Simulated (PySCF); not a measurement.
# ethanethiol (C2H6S): NMR shifts

Aim: predict the NMR shifts of ethanethiol (C2H6S) (`CCS`).

The runs use PySCF 2.14.0, with density-fitted response routines of our own; the level of theory stands in each step. All values are computed, except where a source is named. Atoms count from 0, in the outputs and in this text.

### 1 Starting geometry

9 atoms, charge 0, multiplicity 1; geometry from: GFN2-xTB.

Bonds of the start (Å): C0–C1 1.52, C1–S2 1.83, C0–H3 1.09, C0–H4 1.09, C0–H5 1.09, C1–H6 1.09, C1–H7 1.09, S2–H8 1.33.

### 2 Nuclear shieldings: PBE0/pcSseg-1

What the job is given:

```
{"job": {"kind": "nmr", "xc": "PBE0", "basis": "pcSseg-1"}, "charge": 0, "multiplicity": 1}
C     -0.792617     0.531214     0.101105
C      0.097986    -0.677518    -0.109450
S      1.715544    -0.499828     0.726176
H     -1.763720     0.359117    -0.359286
H     -0.349372     1.419492    -0.346002
H     -0.938828     0.715437     1.163098
H     -0.340832    -1.571827     0.331774
H      0.288173    -0.859515    -1.167313
H      2.097228     0.589421     0.061959
```

Method: GIAO PBE0/pcSseg-1 NMR shielding, non-relativistic, gas phase.

What will the session give for the following? ¹³C shifts against TMS (PBE0/pcSseg-1); ¹H shifts against TMS (PBE0/pcSseg-1, means over atoms taken as alike); ³³S shifts against CS2 (PBE0/pcSseg-1). Wanted: ¹³C shifts against TMS; ¹H shifts against TMS; ³³S shifts against CS2.

As calculated:

| quantity | value |
| --- | --- |
| ¹³C shifts against TMS (PBE0/pcSseg-1) | 27.0, 23.8 ppm |
| ¹H shifts against TMS (PBE0/pcSseg-1, means over atoms taken as alike) | 2.47, 1.38, 1.33 ppm |
| ³³S shifts against CS2 (PBE0/pcSseg-1) | -63 ppm |
| measured, and computed on the same scale | C1 δ 19.1, 27.0; C0 δ 19.7, 23.8; H6 δ 2.44, 2.47; H3 δ 1.31, 1.33 ppm |

**Reading.** At PBE0/pcSseg-1: The largest span, 389 ppm, is at S2, where the paramagnetic term is -488 ppm. Against the measured ¹³C shifts the unscaled results are off by 6.0 ppm on average (signed mean +6.0, 2 signals). 2 measured ¹H shifts can be compared: mean absolute error 0.02 ppm, mean signed error +0.02 ppm. Vibration, temperature and solvent are missing from the calculation, and it holds one conformer, so part of the miss against the measured shifts is not the functional's.

**Sources of the measured values.**

Pretsch, Buehlmann, Badertscher, Structure Determination of Organic Compounds, 4th ed. (2009) reports, for a solution: ¹³C shift of C1 against TMS 19.1 ppm; ¹³C shift of C0 against TMS 19.7 ppm; ¹H shift of H6, H7 against TMS 2.44 ppm; ¹H shift of H3, H4, H5 against TMS 1.31 ppm.

The PBE0/pcSseg-1 NMR shielding run behind this (9 atoms in its input) needed 3.4 s of wall time on one thread (processor not recorded).
